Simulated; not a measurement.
With DFT-LDA with PAW potentials, V in the bcc (W type) structure (Im-3m) relaxes to a = 2.926 Å.

Electronic character: metallic (no gap). The magnetic state found is non-magnetic (starting moments vanished).

Measured, for comparison: a (Å) 3.021 [static lattice; 0 K; as given in Daniel Mejia-Rodriguez, S. B. Trickey, Physical review. B. (2018), arXiv:1807.09216] against 2.926. The calculation is for a static lattice.

The cell was relaxed with LDA under the symmetry of its start. The workflow began spin-polarised and lost its moments.

Potentials: the earlier of the program's two PAW sets. The files were generated under PBE; for other functionals the program regenerates the frozen cores, and for LDA and PBEsol the local potential too.
